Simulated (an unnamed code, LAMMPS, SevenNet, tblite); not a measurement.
Ladder of methods for the lattice constant a of rock-salt SrO

Reference value: 5.16 Å (measured, 300 K, not corrected to a static lattice; as tabulated in Santana et al. (2016), arXiv:1608.06321).

What do ionic model bush1994, GFN2-xTB, SevenNet-0, LDA, PBE, PBEsol-D3(BJ), r²SCAN-D4, r²SCAN0, Hartree–Fock give, and how far is each from the reference?


```tsv
level (code)	value (Å)	difference (%)
ionic model bush1994 (shell model, LAMMPS)	5.135	-0.48
GFN2-xTB (tblite)	4.725	-8.43
SevenNet-0	5.208	+0.93
LDA (unnamed code)	5.064	-1.86
PBE (unnamed code)	5.195	+0.68
PBEsol-D3(BJ) (unnamed code)	5.076	-1.63
r²SCAN-D4 (unnamed code)	5.148	-0.23
r²SCAN0 (unnamed code)	5.137	-0.45
Hartree–Fock (unnamed code)	5.222	+1.20
```

The reference is not for a static lattice or low temperature, so close values are not ranked against it. Off by more than 1.25 %, or 1.75 % on the side where a correction would as a rule narrow the miss (bounds picked here): GFN2-xTB (-8.43 %), LDA (-1.86 %).

The measured value isn't corrected to a static lattice, so vibrations enter the comparison. A static lattice is as a rule a little smaller than the measured one.  GFN2-xTB: the cell moved over 20 % in volume from its start. GFN2-xTB: the method was fitted mainly to molecules. GFN2-xTB: the run uses a supercell at the zone centre in place of a k mesh. Cutoffs and k meshes differ between the levels. The unnamed code's density-functional and Hartree–Fock values are scalar-relativistic unless marked +SOC, with PAW data made under PBE.

Empirical potentials (ionic model bush1994) are fitted to chosen data: where that held the value shown, agreement is built in, and what lay outside the fit can be far off. Machine-learned potentials (SevenNet-0) are trained on DFT data: a solid inside that data is no test of them.

Differences are worked out from the printed values.

The unnamed code is a first-principles code.
